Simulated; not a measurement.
ZrC (rock salt, Fm-3m), the unnamed program at the PBE level (PAW), all energies at zero smearing, with the estimated change up to a 700 eV cutoff added, with one set of potentials and settings (totals compare only within such a set). Cell of 2 atoms (1 C, 1 Zr): -4436.499 eV.

```csv
element,reference phase,E (eV/atom)
C,"P6_3/mmc, 4 atoms in the cell",-250.9479
Zr,"P6_3/mmc, 2 atoms in the cell",-4183.8362
```

Formation energy per atom, worked out: (-4436.499 − 1×(-250.9479) − 1×(-4183.8362))/2 = -0.857 eV/atom (-83 kJ per mol of atoms), at 0 K, without zero-point energy or fitted corrections.

Measured, for comparison: ΔH_f (eV/atom) -1.02 [room temperature; 298 K; as given in Amanda Wang, Ryan Kingsbury, Matthew McDermott et al., Scientific Reports (2021), doi:10.1038/s41598-021-94550-5] against -0.86. The calculation is for a static lattice.

The PBE relaxation kept the symmetry of its start. No spin polarisation was allowed. The references are the lowest solids computed at this level, not always the standard phases.

Potentials: the later of the program's two PAW sets.
